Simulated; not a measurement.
Unnamed-code input:

Unnamed-code input:
```yaml
crystal:
  lattice:
    - [4.8120474987, 0.0, 0.0]
    - [0.0, 4.8120474987, 0.0]
    - [0.0, 0.0, 4.8120474987]
  atoms:
    - { symbol: Ag, position: [0.25, 0.25, 0.75] }
    - { symbol: Ag, position: [0.25, 0.75, 0.25] }
    - { symbol: Ag, position: [0.75, 0.75, 0.75] }
    - { symbol: Ag, position: [0.75, 0.25, 0.25] }
    - { symbol: O, position: [0.0, 0.0, 0.0] }
    - { symbol: O, position: [0.5, 0.5, 0.5] }
kpoints:
  mp_grid: { grid: [9, 9, 9] }
  band_path:
    path:
      - [[0.0, 0.0, 0.0], [0.0, 0.5, 0.0], [0.5, 0.5, 0.0], [0.0, 0.0, 0.0], [0.5, 0.5, 0.5], [0.0, 0.5, 0.0]]  # Γ-X-M-Γ-R-X
      - [[0.5, 0.5, 0.5], [0.5, 0.5, 0.0]]  # R-M
    npoints: 18
basis: { xc_grid: 2 }
hamiltonian:
  xc: pbe
  pseudopotentials: { kind: paw }
scf:
  n_extra_bands: 12
  convergence: { dr2_threshold: 0.0000000001 }
  occupations: { method: gaussian, width: 0.05 }
checkpoint: { write: metal.run }
output:
  forces: true
  stress: true
  eigenvalues: true
  cutoff_correction: 700 eV
  dos:
    e_range: [-15.0, 12.0]
    de: 0.05
    nscf_kmesh: { grid: [13, 13, 13] }
    projected: { site_lists: { cell: [Ag, O] } }
```

Output (shortened):

```
Pseudopotentials: kind: paw
Pseudopotential: Ag, paw, valence charge 19
Pseudopotential: O, paw, valence charge 6
Functional definition: PBE
Crystal: 6 atoms, lattice volume = 111.427 Å³
Basis set: ecut = 420 eV, 2109 PW (Γ), exchange–correlation on 72×72×72 points (8 copies of the dense FFT grid, shifted against one another)
Bands: 56, of which v1, the nominal top of the filled ones, is band 44 counted from 1 (43 counted from 0)
Symmetry: 48 space group operations
Space group: Pn-3m (ITA 224), of the structure as read, at distance tolerance 4.8e-5 Å
k-points: 35 of 729
Initial wavefunctions: pseudopotential atomic-orbital guess
Eigensolver: davidson
Functional: x = pbe(κ = 0.804, μ = 0.2195149727645171), c = pbe(β = 0.06672455060314922)
SCF iter   1: F=—  HF=-31492.685622 eV  |F-HF|=—  |Δ(HF+E_count)|=         —  Δρ=3.27e-3  dr2=1.37e-2  ethr=1.77e-3  ⟨swp⟩=5.5  Hψ=6630  notcnv=0  defer=30
all-band conjugate gradients solve this SCF's bands
preconditioner: auto → Resta (q_TF=auto, 2.623 Å⁻¹)
SCF iter   2: F=—  HF=-31492.686367 eV  |F-HF|=—  |Δ(HF+E_count)|=   7.45e-4  Δρ=1.31e-3  dr2=1.28e-3  ethr=1.56e-5  ⟨swp⟩=2.6  Hψ=3273  notcnv=0  defer=108
SCF iter   3: F=—  HF=-31492.686276 eV  |F-HF|=—  |Δ(HF+E_count)|=   9.07e-5  Δρ=5.74e-4  dr2=5.23e-4  ethr=1.45e-6  ⟨swp⟩=2.0  Hψ=2764  notcnv=0  defer=108
SCF iter   4: F=—  HF=-31492.686250 eV  |F-HF|=—  |Δ(HF+E_count)|=   2.67e-5  Δρ=1.90e-4  dr2=3.94e-5  ethr=5.94e-7  ⟨swp⟩=2.1  Hψ=2752  notcnv=0  defer=108
SCF iter   5: F=—  HF=-31492.686234 eV  |F-HF|=—  |Δ(HF+E_count)|=   1.54e-5  Δρ=8.11e-5  dr2=4.76e-6  ethr=4.47e-8  ⟨swp⟩=2.0  Hψ=2768  notcnv=0  defer=108
SCF iter   6: F=—  HF=-31492.686232 eV  |F-HF|=—  |Δ(HF+E_count)|=   2.39e-6  Δρ=1.82e-5  dr2=2.03e-7  ethr=5.40e-9  ⟨swp⟩=2.0  Hψ=2699  notcnv=0  defer=108
SCF iter   7: F=—  HF=-31492.686232 eV  |F-HF|=—  |Δ(HF+E_count)|=   7.56e-8  Δρ=5.19e-6  dr2=1.88e-8  ethr=2.30e-10  ⟨swp⟩=2.1  Hψ=3189  notcnv=0  defer=108
SCF iter   8: F=—  HF=-31492.686232 eV  |F-HF|=—  |Δ(HF+E_count)|=   2.58e-9  Δρ=8.65e-7  dr2=6.30e-10  ethr=2.13e-11  ⟨swp⟩=2.0  Hψ=2769  notcnv=0  defer=108
SCF iter   9: F=-31492.686232 eV  HF=-31492.686232 eV  |F-HF|=4.73e-11  |Δ(HF+E_count)|=  7.42e-10  Δρ=1.42e-7  dr2=2.64e-11  ethr=1.00e-12  ⟨swp⟩=9.4  Hψ=8507  notcnv=0
SCF 1 converged in 9 iterations: F = -31492.686232 eV  dr2 = 2.64e-11
NSCF: frozen V_eff on 110 k-points
NSCF: frozen V_eff on 84 k-points
SCF converged after 9 iterations
Free energy (F): -31492.686232 eV
Harris-Foulkes:  -31492.686232 eV  (|F-HF|=4.73e-11)
Internal energy: -31492.686015 eV  (E = F + TS)
E sigma→0 (E₀):  -31492.686123 eV
Entropy (-TS):   -0.000217 eV (-0.036 meV/atom)
Estimated correction to a cutoff of 700 eV: -0.023649 eV
Fermi energy:    9.919098 eV
--- Per-component energies (eV) ---
  E_band       = -1400.763543
  E_kinetic    = 2452.737411
  E_local      = -11996.025707  (includes V_loc(G=0)·N_el)
  E_nonlocal   = 422.719954
  E_hartree    = 5279.957299
  E_xc         = -880.184517
  E_vxc        = -1118.404243  (∫ρ·V_xc dr)
  E_paw        = -15927.011098  (= ΣΔE_a)
  E_vpaw       = -1721.711746  (= ΣTr[D̂ρ^β])
  E_aug_tail   = 0.006107  (compensation charges beyond the density's cutoff)
  E_ewald      = -10844.885466
  E_smearing   = -0.000217  (= −TS)
  E_closure    =  0.000000  (closes the sum)
  Σ components = -31492.686232   (vs F -31492.686232, Δ=0.00e0)
  [band-id]    e_kinetic+e_local+e_nonlocal+2·e_hartree+e_vxc+e_vpaw+e_augmentation_tail = -1400.763625   (vs E_band -1400.763543, Δ=-8.21e-5)
--- Forces (eV/Å), atoms counted from 1 ---
  atom   1  Ag     0.00000000     0.00000000     0.00000000
  atom   2  Ag     0.00000000     0.00000000     0.00000000
  atom   3  Ag     0.00000000     0.00000000     0.00000000
  atom   4  Ag     0.00000000     0.00000000     0.00000000
  atom   5  O      0.00000000     0.00000000     0.00000000
  atom   6  O      0.00000000     0.00000000     0.00000000
  max |Σ_I F_I| component: 4.63e-18 eV/Å
--- Stress (GPa, compression-positive) ---
       -0.000008       0.000000       0.000000
        0.000000      -0.000008       0.000000
        0.000000       0.000000      -0.000008
  P = ⅓ Tr σ =  0.0000 GPa ( 0.000 kbar)
  The stress holds the Pulay correction. Without it, at fixed plane waves, as pw.x and ABINIT print it: P = -0.2790 GPa
  The stress includes an estimate of the error left by incomplete SCF convergence (largest component 0.0000 GPa).
--- Band table (eV; the first three rows and the last of 35) ---
  k-point 0: bands = ["-80.9205", "-80.9187", "-80.9187", "-80.9187", "-44.4964", "-44.4755", "-44.4755", "-44.4755", "-44.3941", "-44.3941", "-44.3828", "-44.3828", "-44.3828", "-44.3774", "-44.3774", "-44.3774", "-8.5344", "-7.9312", "3.5315", "3.5315", "3.5315", "5.6276", "5.9150", "5.9150", "6.1092", "6.1092", "6.1092", "6.5183", "6.5183", "6.5183", "6.9194", "6.9194", "7.0712", "7.0712", "7.0712", "7.2533", "7.2533", "7.2533", "7.4009", "7.4009", "7.4009", "9.8380", "9.8907", "9.8907", "9.8907", "12.1147", "12.1147", "16.8998", "16.8998", "16.8998", "18.3644", "18.5061", "18.5061", "18.5061", "21.9119", "21.9119"]
  k-point 1: bands = ["-80.9204", "-80.9188", "-80.9187", "-80.9187", "-44.4958", "-44.4761", "-44.4755", "-44.4755", "-44.3937", "-44.3936", "-44.3831", "-44.3827", "-44.3827", "-44.3779", "-44.3775", "-44.3775", "-8.5170", "-7.9503", "3.5703", "3.5703", "3.5851", "5.6803", "5.8389", "5.9297", "5.9297", "5.9443", "6.1241", "6.4342", "6.5185", "6.5185", "6.9294", "6.9732", "7.0432", "7.1404", "7.1404", "7.2368", "7.3324", "7.3346", "7.3346", "7.4333", "7.4333", "9.5698", "9.8556", "9.8556", "9.9924", "12.2730", "12.3706", "16.6101", "16.8649", "16.8649", "18.0954", "18.3459", "18.3459", "18.9091", "21.8988", "21.8988"]
  k-point 2: bands = ["-80.9203", "-80.9189", "-80.9187", "-80.9187", "-44.4940", "-44.4779", "-44.4755", "-44.4755", "-44.3928", "-44.3922", "-44.3841", "-44.3824", "-44.3824", "-44.3794", "-44.3779", "-44.3779", "-8.4666", "-8.0049", "3.6819", "3.6819", "3.7441", "5.5601", "5.5682", "5.5682", "5.8455", "6.0318", "6.1642", "6.3659", "6.5700", "6.5700", "6.9585", "6.9641", "7.0454", "7.1141", "7.1327", "7.1327", "7.2309", "7.3348", "7.3348", "7.7582", "7.7582", "8.9229", "9.7559", "9.7559", "10.4030", "12.7060", "12.7174", "16.4191", "16.7768", "16.7768", "17.1967", "18.0023", "18.0023", "19.9535", "21.1217", "22.0201"]
  k-point 34: bands = ["-80.9193", "-80.9191", "-80.9191", "-80.9191", "-44.4968", "-44.4760", "-44.4755", "-44.4755", "-44.3925", "-44.3925", "-44.3922", "-44.3785", "-44.3785", "-44.3782", "-44.3781", "-44.3781", "-8.4747", "-7.9705", "3.6739", "3.6739", "3.6983", "5.8088", "5.8790", "5.8790", "6.0239", "6.0239", "6.0811", "6.5051", "6.5051", "6.5776", "6.5776", "6.5913", "7.0614", "7.0614", "7.0726", "7.2681", "7.2989", "7.2989", "7.3260", "7.3260", "8.2451", "9.1406", "9.2227", "9.2227", "12.5431", "12.6933", "12.6933", "14.3449", "14.6100", "14.6100", "15.9948", "16.1473", "22.3691", "22.3691", "22.9164", "22.9519"]
  band table: 56 of 56 bands, residual norms ≤ 1.0e-3 eV
```

Cost: about 50 core-seconds (a rough figure) on shared cores.

Symmetry was held in the PBE relaxation. No spin polarisation was allowed. The measured gap is 1.20 eV (photoconductivity; temperature not stated; as given in Jiangang He, Cesare Franchini, Journal of Physics Condensed Matter (2017), arXiv:1706.08159), which this level misses. Spin–orbit coupling is left out wherever it is not named.

Potentials: the later of the program's two PAW sets.

The unnamed code is a plane-wave DFT program.
